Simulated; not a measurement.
With DFT-r²SCAN with PAW potentials, RuO2 in the rutile structure (P4_2/mnm) relaxes to a = 4.479 Å, c = 3.107 Å. Ru has 6 nearest neighbours from 1.93 Å (octahedral); O has 3 nearest neighbours from 1.93 Å (trigonal planar). Against the elements it lies at -1.16 eV/atom, with no fitted shifts.

Electronic character: metallic (no gap). Gap from r²SCAN with spin–orbit coupling: none (metallic).

The bulk modulus is 2800 kbar. The relaxed-ion elastic constants in GPa are C11 = 324, C12 = 269, C13 = 210, C33 = 575, C44 = 122, C66 = 239. The elastic constants imply a Debye temperature near 590 K. The highest mode at Γ lies at 708 cm⁻¹.

Measured, for comparison: a (Å) 4.497 [room temperature; as given in Zenji Hiroi, Progress in Solid State Chemistry (2015), arXiv:1503.02262] against 4.479; c (Å) 3.105 [room temperature; as given in Zenji Hiroi, Progress in Solid State Chemistry (2015), arXiv:1503.02262] against 3.107; B₀ (GPa) 270 [room temperature; as given in YANLING LI, ZHI ZENG, International Journal of Modern Physics C (2008), arXiv:0807.3251] against 280. The calculation is for a static lattice.

The cell was relaxed with r²SCAN under the symmetry of its start; of distortions, only those at the zone centre were tested. The run is not spin-polarised. As this level gives no gap, shear constants depend on the k-mesh and smearing (Fermi–Dirac, 0.1 eV here). As this level gives no gap, phonon frequencies hold no LO–TO term and depend on the k-mesh and smearing (Fermi–Dirac, 0.1 eV here). The references are the lowest solids computed at this level, not always the standard phases (solids in place of the gases). Scalar-relativistic: spin–orbit coupling is off unless named, which matters more the heavier the elements.

Potentials: the later of the program's two PAW sets.
